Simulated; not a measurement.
**SiH₅ (doublet): one geometry, many settings at distance Si1–H5 along a hydrogen transfer = 1.656 Å**

Aim: run SiH₅ (doublet) at one geometry under a spread of methods and options, and see what each costs and gives.

Method: the settings change from run to run; program: unnamed code, Gaussian basis.

10 further runs of the same task are left out: 1 for a mislabelled method, 8 that didn't finish, 1 set aside as unsound or not needed.

### Step 1. The system

The geometry derives from fragments relaxed apart (PBE0/def2-TZVP) and kept rigid, so it is no stationary point. A hydrogen atom is moved between rigid fragments.

6 atoms, charge 0, spin multiplicity 2.

Atoms are counted from 1 here; the program's logs count them from 0.

Bond lengths: Si1–H2 1.485 Å, Si1–H3 1.485 Å, Si1–H4 1.485 Å, Si1–H5 1.656 Å. Angles: H2–Si1–H3 109.5°, H2–Si1–H4 109.5°, H2–Si1–H5 109.5°, H3–Si1–H4 109.5°, H3–Si1–H5 109.5°, H4–Si1–H5 109.5°.

### Step 2. BCCD on UHF/cc-pVDZ

File in.yaml:

```yaml
crystal:
  periodic: [false, false, false]
  atoms:
    - {symbol: Si, position_ang: [-0.082198, 0.000000, 0.000000]}
    - {symbol: H, position_ang: [-0.577070, 1.399708, 0.000000]}
    - {symbol: H, position_ang: [-0.577070, -0.699854, 1.212183]}
    - {symbol: H, position_ang: [-0.577070, -0.699854, -1.212183]}
    - {symbol: H, position_ang: [1.573802, 0.000000, 0.000000]}
    - {symbol: H, position_ang: [2.447802, 0.000000, 0.000000]}
basis:
  gaussian: {orbitals: cc-pVDZ}
magnetization: {spin_polarized: true, initial_magnetization: 1}
correlation: {method: bccd, electrons: outside_noble_gas}
```

Launch:

```bash
> dft run in.yaml --threads 1 --pin off --events-out ev --progress --plain --max-ram 2393MiB
```

The program printed:

```text
Functional definition: HF
  name "HF"
  cite "Fock, Z. Phys. 61, 126 (1930) doi:10.1007/BF01340294"
  parent pbe
  exchange = exact_x
  correlation = 0
397 factors; integrals over basis functions are off by at most 1.0e-3 eV
mean field evaluation 1: about -7937.1391 eV, gradient 7.8e0 eV
mean field evaluation 2: about -7937.1402 eV, gradient 7.8e0 eV
mean field evaluation 4: about -7937.9458 eV, gradient 8.9e-1 eV
mean field evaluation 8: about -7937.9637 eV, gradient 4.0e-2 eV
mean field evaluation 16: about -7937.9593 eV, gradient 3.7e-1 eV
mean field -7937.96379462 eV, -291.7147889070 hartree, gradient 2.8e-6 eV, S^2 0.772543; 0 other end points of the search recorded, 0 dependent functions left out
5 core orbitals not correlated: weight in the atoms' cores, before any rotation towards them, 1.000 or more for the frozen orbitals, at most 0.000 for the correlated occupied ones
reference -7937.96379462 eV, -291.7147889070 hartree; 5, 4 occupied and 33, 34 virtual orbitals, 397 factors
second order -3.48088169 eV of doubles, -0.00000000 eV of singles
cycle   1  -4.17761183 eV  change   -7.0e-1 eV  update   6.1e-2
cycle   2  -4.43208436 eV  change   -2.5e-1 eV  update   2.4e-2
cycle   3  -4.44019506 eV  change   -8.1e-3 eV  update   8.2e-3
cycle   4  -4.43860660 eV  change    1.6e-3 eV  update   2.8e-3
cycle   5  -4.43827049 eV  change    3.4e-4 eV  update   1.2e-3
cycle   6  -4.43837241 eV  change   -1.0e-4 eV  update   4.0e-4
cycle   7  -4.43859787 eV  change   -2.3e-4 eV  update   1.2e-4
cycle   8  -4.43855327 eV  change    4.5e-5 eV  update   3.5e-5
cycle   9  -4.43853259 eV  change    2.1e-5 eV  update   1.1e-5
cycle  10  -4.43853755 eV  change   -5.0e-6 eV  update   2.9e-6
Total energy: -7942.40233216 eV, -291.8779021534 hartree
```

Run time: 0.72 s. Hardware: 1 thread of Intel Xeon Platinum 8488C, shared host.

From the report: ⟨S²⟩ of the determinant 0.773 (pure doublet: 0.75); correlation -4.4385 eV; largest double amplitude 0.03.

### Step 3. BCCD(T) on UHF/cc-pVDZ

Changes to in.yaml since step 2:

```diff
@@ -12,2 +12,3 @@
 magnetization: {spin_polarized: true, initial_magnetization: 1}
-correlation: {method: bccd, electrons: outside_noble_gas}
+correlation: {method: bccd_t, electrons: all}
+scf: {lower_state_search: full}
```

Launched as before.

The program printed (excerpt; [...] marks lines left out):

```text
Functional definition: HF
  name "HF"
  cite "Fock, Z. Phys. 61, 126 (1930) doi:10.1007/BF01340294"
  parent pbe
[...]
397 factors; integrals over basis functions are off by at most 1.0e-3 eV
[...]
mean field -7937.96379462 eV, -291.7147889070 hartree, gradient 2.8e-6 eV, S^2 0.772543; 7 other end points of the search recorded, 0 dependent functions left out
reference -7937.96379462 eV, -291.7147889070 hartree; 10, 9 occupied and 33, 34 virtual orbitals, 397 factors
second order -3.67777074 eV of doubles, -0.00000000 eV of singles
cycle   1  -4.36524972 eV  change   -6.9e-1 eV  update   6.0e-2
[...]
cycle   9  -4.62562897 eV  change    1.7e-5 eV  update   1.1e-5
perturbative correction -0.09199780 eV, -0.0033808569 hartree
Total energy: -7942.68142139 eV, -291.8881584931 hartree
```

It took 1.6 s on 1 thread of Intel Xeon Platinum 8488C, shared host.

From the report: ⟨S²⟩ of the determinant 0.773 (pure doublet: 0.75); correlation -4.7176 eV; largest double amplitude 0.03.

### Step 4. CCSDT(Q)/B/STO-3G

Changes to in.yaml since step 3:

```diff
@@ -10,5 +10,6 @@
 basis:
-  gaussian: {orbitals: cc-pVDZ}
+  gaussian: {orbitals: STO-3G}
 magnetization: {spin_polarized: true, initial_magnetization: 1}
-correlation: {method: bccd_t, electrons: all}
-scf: {lower_state_search: full}
+hamiltonian: {xc: {name: PBE}}
+correlation: {method: ccsdt_q_b, electrons: outside_noble_gas, diis_vectors: 1}
+scf: {omitted_lower_state_checks: [cluster_reference]}
```

The command is unchanged.

The program printed (excerpt; [...] marks lines left out):

```text
Functional definition: PBE
  name "PBE"
  cite "Perdew, Burke & Ernzerhof, Phys. Rev. Lett. 77, 3865 (1996) doi:10.1103/PhysRevLett.77.3865"
  parent pbe
[...]
220 factors; integrals over basis functions are off by at most 2.6e-8 eV
[...]
mean field -7859.06140214 eV, -288.8151794655 hartree, gradient 1.5e-6 eV, S^2 0.753530; 0 other end points of the search recorded, 0 dependent functions left out
5 core orbitals not correlated: weight in the atoms' cores, before any rotation towards them, 0.999 or more for the frozen orbitals, at most 0.000 for the correlated occupied ones
reference -7846.25376064 eV, -288.3445073216 hartree; 5, 4 occupied and 4, 5 virtual orbitals, 220 factors
second order -1.38704271 eV of doubles, -0.11724007 eV of singles
cycle   1  -1.96788118 eV  change   -4.7e-1 eV  update   5.7e-2
[...]
cycle  16  -2.26231380 eV  change   -3.6e-7 eV  update   2.2e-7
perturbative correction -0.00048490 eV, -0.0000178196 hartree
Total energy: -7848.51655933 eV, -288.4276636397 hartree
Checks for a lower state left out: cluster_reference
```

It took 1.7 s on 1 thread of Intel Xeon Platinum 8488C, shared host.

From the report: ⟨S²⟩ of the determinant 0.754 (pure doublet: 0.75); correlation -2.2628 eV; T1 0.016; largest double amplitude 0.09. The orbitals are Kohn-Sham ones, so correlation energy and T1 don't compare with those on Hartree-Fock orbitals.

### Step 5. CCSDT(Q)/B on ROHF/6-31G*

Changes to in.yaml since step 4:

```diff
@@ -10,6 +10,5 @@
 basis:
-  gaussian: {orbitals: STO-3G}
-magnetization: {spin_polarized: true, initial_magnetization: 1}
-hamiltonian: {xc: {name: PBE}}
-correlation: {method: ccsdt_q_b, electrons: outside_noble_gas, diis_vectors: 1}
-scf: {omitted_lower_state_checks: [cluster_reference]}
+  gaussian: {orbitals: "6-31G*"}
+magnetization: {spin_polarized: false, initial_magnetization: 1}
+correlation: {method: ccsdt_q_b, electrons: outside_noble_gas, diis_vectors: 2}
+accuracy: high
```

Launched as before.

The program printed (excerpt; [...] marks lines left out):

```text
Functional definition: HF
  name "HF"
  cite "Fock, Z. Phys. 61, 126 (1930) doi:10.1007/BF01340294"
  parent pbe
[...]
612 factors; integrals over basis functions are off by at most 3.8e-9 eV
[...]
mean field -7937.19172880 eV, -291.6864160114 hartree, gradient 1.4e-8 eV, S^2 0.750000; 0 other end points of the search recorded, 0 dependent functions left out
[...]
5 core orbitals not correlated: weight in the atoms' cores, before any rotation towards them, 1.000 or more for the frozen orbitals, at most 0.000 for the correlated occupied ones
reference -7937.19172880 eV, -291.6864160114 hartree; 5, 4 occupied and 19, 20 virtual orbitals, 612 factors
second order -2.49035190 eV of doubles, -0.10084383 eV of singles
cycle   1  -3.13699732 eV  change   -5.4e-1 eV  update   6.4e-2
[...]
cycle  28  -3.47210806 eV  change  -4.9e-10 eV  update  7.3e-10
perturbative correction -0.00123307 eV, -0.0000453144 hartree
Total energy: -7940.66506992 eV, -291.8140589435 hartree
```

It took 4.9 s on 1 thread of Intel Xeon Platinum 8488C, shared host.

From the report: correlation -3.4733 eV; T1 0.023; largest double amplitude 0.05.

### Step 6. All runs side by side

Where basis and cores are those of an earlier UCCSDT(Q)/cc-pVDZ run (-7942.5110 eV), and the state is the same kind, the miss against it is given.

```
                              level         correlated  functions  energy (eV)  from UCCSDT(Q) (meV)    time
                BCCD on UHF/cc-pVDZ  outside noble gas         43   -7942.4023                 108.6  0.72 s
             BCCD(T) on UHF/cc-pVDZ                all         43   -7942.6814                         1.6 s
CCSDT(Q)/B/STO-3G (on PBE orbitals)  outside noble gas         14   -7848.5166                         1.7 s
          CCSDT(Q)/B on ROHF/6-31G*  outside noble gas         29   -7940.6651                         4.9 s
```

### Step 7. What came out

| quantity | value |
| --- | --- |
| runs | 4 |
| quickest | BCCD on UHF/cc-pVDZ, 0.72 s |
| slowest | CCSDT(Q)/B on ROHF/6-31G*, 4.9 s |

Total energies in different bases, with other cores or another treatment of relativity can't be set against each other. CCSDT(Q)/B on ROHF/6-31G* took 7 times as long as BCCD on UHF/cc-pVDZ; the jobs differ in more than the method.
